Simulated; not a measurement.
# Property card for CsCl

CsCl:
```cif
data_ClCs
_chemical_formula_sum 'Cs1 Cl1'
_space_group_name_H-M_alt 'P 1'
_space_group_IT_number 1
_cell_length_a 4.06859
_cell_length_b 4.06859
_cell_length_c 4.06859
_cell_angle_alpha 90.000
_cell_angle_beta 90.000
_cell_angle_gamma 90.000
loop_
_space_group_symop_operation_xyz
  'x, y, z'
loop_
_atom_site_label
_atom_site_type_symbol
_atom_site_fract_x
_atom_site_fract_y
_atom_site_fract_z
_atom_site_occupancy
Cs1 Cs 0.00000 0.00000 0.00000 1
Cl1 Cl 0.50000 0.50000 0.50000 1
```

Space group Pm-3m (No. 221), CsCl type; conventional cell a = b = c = 4.0686 Å, α = β = γ = 90.00°.

Method: PBEsol (plane waves, PAW). Geometry: relaxed at this level of theory. Other levels are named where they apply.

**Cell and energy**

- Volume per atom: 33.67 Å³
- Density: 4.15 g/cm³
- Formation energy from the elements (no fitted shifts): -1.96 eV/atom

**Electronic structure**

* **Band gap**: 5.23 eV (direct)
* **Valence-band maximum**: at Γ
* **Conduction-band minimum**: at Γ
* **Electron effective mass, band 1 of 2 at the edge**: 1.3 along [100], 0.77 along [110], 0.55 along [111] (mₑ)
* **Electron effective mass, band 2 of 2 at the edge**: 0.35 along [100], 0.43 along [110], 0.55 along [111] (mₑ)
* **Electron effective mass with spin–orbit coupling, band 1 of 2 at the edge**: 1.3 along [100], 0.77 along [110], 0.56 along [111] (mₑ)
* **Electron effective mass with spin–orbit coupling, band 2 of 2 at the edge**: 0.35 along [100], 0.43 along [110], 0.54 along [111] (mₑ)
* **Hole effective mass, band 1 of 3 at the edge**: 3.5 along [100], 3.5 along [110], 2.9 along [111] (mₑ)
* **Hole effective mass, band 2 of 3 at the edge**: 3.5 along [100], 2.7 along [110], 2.9 along [111] (mₑ)
* **Hole effective mass, band 3 of 3 at the edge**: 0.54 along [100], 0.57 along [110], 0.58 along [111] (mₑ)
* **Hole effective mass with spin–orbit coupling, band 1 of 2 at the edge**: 3.1 along [100], 3.0 along [110], 3.0 along [111] (mₑ)
* **Hole effective mass with spin–orbit coupling, band 2 of 2 at the edge**: 0.72 along [100], 0.72 along [110], 0.73 along [111] (mₑ)
* **HSE06 gap on the PBEsol cell**: 6.64 eV
* **Gap with spin–orbit coupling**: 5.15 eV

**Mechanics**

- Bulk modulus (Birch–Murnaghan fit) = 18.5 GPa
- Pressure derivative B′ = 5.3
- Elastic constants (relaxed ions, GPa) = C11 = 37.5, C12 = 9.0, C44 = 8.9
- Mechanical stability = stable (all eigenvalues of C positive)
- Hill bulk and shear moduli = 18.5 and 10.8 GPa
- Young's modulus = 27.1 GPa
- Poisson's ratio = 0.26
- Debye temperature from the elastic constants = 165 K

**Dielectric response**

- Electronic dielectric constant ε∞ (DFPT) = 2.98
- Static dielectric constant ε0 (ions relaxed, cell fixed) = 8.43
- Born charges (a third of the trace) = Cs +1.34, Cl -1.34 e

**Phonons**

- Highest zone-centre frequency (without LO–TO term): 93 cm⁻¹
- Zone-centre stability: no imaginary mode at Γ
- Dynamical stability on the path: stable (no imaginary branch)
- Zero-point energy: 14.9 meV/atom
- Vibrational entropy at 300 K: 51.4 J/(K·mol of atoms)

Measured values beside these (the calculation is for a static lattice, so differences also hold thermal and zero-point effects unless the basis says static lattice):

| quantity | measured | PBEsol | basis and source |
|---|---|---|---|
| B₀ (GPa) | 18.2 | 18.5 | room temperature; as given in arXiv:1605.08080 |
| ε∞ | 2.62 | 2.98 | room temperature; 297 K; as given in H. H. Li, Journal of Physical and Chemical Reference Data (1976), doi:10.1063/1.555536 |
| ε0 | 7.20 | 8.43 | room temperature; as given in Jiawang Hong, David Vanderbilt, Physical Review B (2013), arXiv:1307.0132 |
| C11 (GPa) | 36.4 | 37.5 | temperature not stated; as given in Zhong-Li Liu, Ya-Dong Wei, Xiao-Dong Xu et al., Computational Materials Science (2023), arXiv:2002.00005 |
| C12 (GPa) | 8.8 | 9.0 | temperature not stated; as given in Zhong-Li Liu, Ya-Dong Wei, Xiao-Dong Xu et al., Computational Materials Science (2023), arXiv:2002.00005 |
| C44 (GPa) | 8.0 | 8.9 | temperature not stated; as given in Zhong-Li Liu, Ya-Dong Wei, Xiao-Dong Xu et al., Computational Materials Science (2023), arXiv:2002.00005 |
| ω_TO (cm⁻¹) | 106 | 93 | temperature not stated; as given in arXiv:cond-mat/9408044 |
| ΔH_f (eV/atom) | -2.29 | -1.96 | room temperature; 298 K; as given in McBride, Gordon, Reno, NASA TM-4513 (1993) |

The PBEsol relaxation kept the symmetry of its start. The references are the lowest solids computed at this level, not always the standard phases (solids in place of the gases). Scalar-relativistic: spin–orbit coupling is off unless named, which matters more the heavier the elements.

Potentials: the earlier of the program's two PAW sets. The files were generated under PBE; for other functionals the program regenerates the frozen cores, and for LDA and PBEsol the local potential too.
